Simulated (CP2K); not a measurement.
# CF4 (tetrafluoromethane), step by step

Aim: a structure relaxation (RM1), then vibrational wavenumbers of CF4 (tetrafluoromethane). 

Program for the calculation: CP2K 2026.2.

2 further runs of the same task are left out: 1 that didn't finish, 1 set aside as unsound or not needed.

**The experiment to reproduce.**

Active Thermochemical Tables quotes, for the gas at 298.15 K: heat of formation -223.1 kcal/mol.

The runs below are set against these values where they give the same quantity.

## 1. The molecule

CF4: 5 atoms, total charge 0, spin state singlet. As SMILES, `FC(F)(F)F`. All atoms were displaced at random from a relaxed shape. The run starts from this shape.

Bond lengths: F1–C2 1.340 Å, C2–F3 1.342 Å, C2–F4 1.365 Å, C2–F5 1.310 Å. Angles: F1–C2–F3 107.3°, F1–C2–F4 109.2°, F1–C2–F5 108.6°, F3–C2–F4 108.8°, F3–C2–F5 109.5°, F4–C2–F5 113.4°.

## 2. A structure relaxation at RM1 (run 1)

Contents of molecule.pdb:

```
HETATM    1 F    MOL A   1      -0.859   0.020   1.025  1.00  0.00           F
HETATM    2 C    MOL A   1      -0.011  -0.013  -0.012  1.00  0.00           C
HETATM    3 F    MOL A   1       1.148  -0.518   0.437  1.00  0.00           F
HETATM    4 F    MOL A   1      -0.509  -0.844  -0.974  1.00  0.00           F
HETATM    5 F    MOL A   1       0.181   1.213  -0.433  1.00  0.00           F
END
```

Contents of molecule.inp:

```
&FORCE_EVAL
  METHOD Quickstep
  &DFT
    # Quickstep
    &QS
      METHOD RM1
      EPS_DEFAULT 1.0E-10
      &SE
        &COULOMB
          CUTOFF [angstrom] 50
          RC_RANGE [angstrom] 0
        &END COULOMB
        &EXCHANGE
          CUTOFF [angstrom] 50
          RC_RANGE [angstrom] 0
        &END EXCHANGE
      &END SE
    &END QS
    # no periodic images
    &POISSON
      PERIODIC NONE
      POISSON_SOLVER ANALYTIC
    &END POISSON
    # SCF settings
    &SCF
      SCF_GUESS ATOMIC
      EPS_SCF 1.0E-07
      MAX_SCF 100
      &DIAGONALIZATION
        ALGORITHM STANDARD
      &END DIAGONALIZATION
      &MIXING
        METHOD DIRECT_P_MIXING
        ALPHA 0.4
      &END MIXING
    &END SCF
    &PRINT
      &MOMENTS
        PERIODIC F
        REFERENCE COM
        MAX_MOMENT 1
      &END MOMENTS
      &MULLIKEN OFF
      &END MULLIKEN
      &HIRSHFELD OFF
      &END HIRSHFELD
    &END PRINT
  &END DFT
  &SUBSYS
    # vacuum box
    &CELL
      ABC 10 10.1 10
      PERIODIC NONE
    &END CELL
    &TOPOLOGY
      COORD_FILE_NAME molecule.pdb
      COORD_FILE_FORMAT PDB
      CONN_FILE_FORMAT OFF
      &CENTER_COORDINATES
      &END CENTER_COORDINATES
    &END TOPOLOGY
  &END SUBSYS
&END FORCE_EVAL

# ionic moves
&MOTION
  &GEO_OPT
    OPTIMIZER LBFGS
    MAX_ITER 100
    MAX_FORCE 1.0E-04
    RMS_FORCE 6.7E-05
  &END GEO_OPT
  &PRINT
    &TRAJECTORY
      &EACH
        GEO_OPT 1
      &END EACH
    &END TRAJECTORY
    &FORCES ON
      &EACH
        GEO_OPT 1
      &END EACH
    &END FORCES
    &RESTART OFF
    &END RESTART
    &RESTART_HISTORY OFF
    &END RESTART_HISTORY
  &END PRINT
&END MOTION

&GLOBAL
  PROJECT_NAME molecule
  RUN_TYPE GEO_OPT
  PRINT_LEVEL LOW
&END GLOBAL
```

Started as:

```bash
$ OMP_NUM_THREADS=1 cp2k.psmp molecule.inp > molecule.out
```

What it wrote:

```text
CP2K| version string:                                       CP2K version 2026.2
[...]
 GLOBAL| Method name                                                        CP2K
[...]
 GLOBAL| Run type                                                        GEO_OPT
[...]
                             - Atoms:                                          5
[...]
                             - Spherical basis functions:                     20
[...]
 Number of electrons:                                                         32
[...]
     1 P_Mix/Diag. 0.40E+00    0.0     0.56155332       -71.7091531362 -7.17E+01
[...]
  *** SCF run converged in    15 steps ***
[...]
 ENERGY| Total FORCE_EVAL ( QS ) energy [hartree]            -76.318796352973763
[...]
 OPT| Step number                                                              1
[...]
 OPT| Total energy [hartree]                                      -76.3213924622
[...]
 OPT| Step number                                                             10
[...]
 OPT| Total energy [hartree]                                      -76.3224608479
[...]
 OPT| Step number                                                             11
[...]
 OPT| Total energy [hartree]                                      -76.3224610348
[...]
 ***                    GEOMETRY OPTIMIZATION COMPLETED                      ***
[...]
    10 DIIS/Diag.  0.15E-07    0.0     0.00000001       -76.3224610348 -7.11E-14
  *** SCF run converged in    10 steps ***
  Core-core repulsion energy [eV]:                           2830.74747642240027
  Core Hamiltonian energy [eV]:                             -3524.27647432402864
  Two-electron integral energy [eV]:                        -2766.62157238715645
  Electronic energy [eV]:                                   -4907.58726051760641
  Total energy [eV]:                                        -2076.83978409520660
  Atomic reference energy [eV]:                              2066.93723657306282
  Heat of formation [kcal/mol]:                              -228.35818888482387
[...]
 SE_DIPOLE| Moment [Debye]          0.00006819       0.00018806       0.00028991
 SE_DIPOLE| Derivative [a.u.]       0.00000000       0.00000000       0.00000000
 ENERGY| Total FORCE_EVAL ( QS ) energy [hartree]            -76.322461034807461
[...]
```

It took 0.48 s on 1 thread of Arm Neoverse V1, shared host.

Step by step:

```csv
step,energy from the first frame kept (eV),largest force (eV/Å)
1,0.0000,1.1468
2,-0.0123,0.5607
3,-0.0206,0.3810
4,-0.0272,0.5194
5,-0.0286,0.1275
6,-0.0288,0.0466
7,-0.0289,0.0358
8,-0.0290,0.0413
9,-0.0291,0.0365
10,-0.0291,0.0242
11,-0.0291,0.0016
12,-0.0291,0.0016
```

After the run. Bond lengths: F1–C2 1.329 Å, C2–F3 1.329 Å, C2–F4 1.329 Å, C2–F5 1.329 Å. Angles: F1–C2–F3 109.5°, F1–C2–F4 109.5°, F1–C2–F5 109.5°, F3–C2–F4 109.5°, F3–C2–F5 109.5°, F4–C2–F5 109.5°.

## 3. The harmonic vibrations at RM1 (run 2)

Contents of molecule.pdb:

```
HETATM    1 F    MOL A   1       3.986   4.875   5.996  1.00  0.00           F
HETATM    2 C    MOL A   1       4.845   4.837   4.983  1.00  0.00           C
HETATM    3 F    MOL A   1       6.005   4.344   5.404  1.00  0.00           F
HETATM    4 F    MOL A   1       4.359   4.063   4.019  1.00  0.00           F
HETATM    5 F    MOL A   1       5.031   6.066   4.514  1.00  0.00           F
END
```

Contents of molecule.inp:

```
&FORCE_EVAL
 METHOD QS
 &DFT
  # Quickstep
  &QS
   METHOD RM1
   EPS_DEFAULT 1.0E-10
   &SE
    &COULOMB
     CUTOFF [angstrom] 50
     RC_RANGE [angstrom] 0
    &END
    &EXCHANGE
     CUTOFF [angstrom] 50
     RC_RANGE [angstrom] 0
    &END
   &END
  &END
  # cluster boundary conditions
  &POISSON
   PERIODIC NONE
   POISSON_SOLVER ANALYTIC
  &END
  # self-consistent field
  &SCF
   SCF_GUESS ATOMIC
   EPS_SCF 1.0E-08
   MAX_SCF 100
   &DIAGONALIZATION
    ALGORITHM STANDARD
   &END
   &MIXING
    METHOD DIRECT_P_MIXING
    ALPHA 0.4
   &END
  &END
  # extra output
  &PRINT
   &MOMENTS
    PERIODIC F
    REFERENCE COM
    MAX_MOMENT 1
   &END
   &MULLIKEN OFF
   &END
   &HIRSHFELD OFF
   &END
  &END
 &END
 # structure
 &SUBSYS
  # vacuum box
  &CELL
   ABC 10 10 10
   PERIODIC NONE
  &END
  &TOPOLOGY
   COORD_FILE_NAME molecule.pdb
   COORD_FILE_FORMAT PDB
   CONN_FILE_FORMAT OFF
   &CENTER_COORDINATES
   &END
  &END
 &END
&END

# normal modes by finite differences
&VIBRATIONAL_ANALYSIS
 DX 0.02
 INTENSITIES T
 NPROC_REP 1
 # extra output
 &PRINT
  &PROGRAM_RUN_INFO ON
  &END
 &END
&END

&GLOBAL
 PROJECT molecule
 RUN_TYPE VIBRATIONAL_ANALYSIS
 PRINT_LEVEL LOW
&END
```

Started as:

```bash
$ OMP_NUM_THREADS=1 cp2k.psmp -i molecule.inp -o molecule.out
```

What it wrote:

```text
CP2K| version string:                                       CP2K version 2026.2
[...]
 GLOBAL| Method name                                                        CP2K
[...]
 GLOBAL| Run type                                           VIBRATIONAL_ANALYSIS
[...]
                             - Atoms:                                          5
[...]
                             - Spherical basis functions:                     20
[...]
  Dipole moment [Debye]
    X=   -0.00015587 Y=   -0.00103543 Z=    0.00578753     Total=     0.00588149
 VIB|
[...]
 VIB|Frequency (cm^-1)  4.0597179586E+02    4.0651072948E+02    5.7793118839E+02
 VIB|IR int (KM/Mole)   5.9809741458E-05    3.6963489677E-05    4.3933027392E+01
[...]
 VIB|Frequency (cm^-1)  5.7849149380E+02    5.7868441529E+02    1.2181160368E+03
 VIB|IR int (KM/Mole)   4.3919575621E+01    4.3883175938E+01    4.8168886080E-04
[...]
 VIB|Frequency (cm^-1)  1.7701307266E+03    1.7712827620E+03    1.7730872801E+03
 VIB|IR int (KM/Mole)   2.9385817509E+02    2.9381513195E+02    2.9387124661E+02
[...]
```

It took 0.89 s on 1 thread of Arm Neoverse V1, shared host.

## 4. What came out

| quantity | value |
| --- | --- |
| run 1, RM1: total energy at the end | -76.32246 Eh |
| run 1, RM1: dipole moment | 0.00 D |
| run 1, RM1: heat of formation | -228.4 kcal/mol |
| run 2, RM1: lowest harmonic wavenumber | 406 cm⁻¹ |
| run 2, RM1: highest harmonic wavenumber | 1773 cm⁻¹ |
| run 2, RM1: zero-point energy | 54.3 kJ/mol |

The optimisation (run 1, RM1) took 11 steps. The measured heat of formation at 298 K is -223.1 kcal/mol (Active Thermochemical Tables); the method is off by -5.3 kcal/mol. All 9 modes (run 2, RM1) are real, so the shape is a minimum at this level.
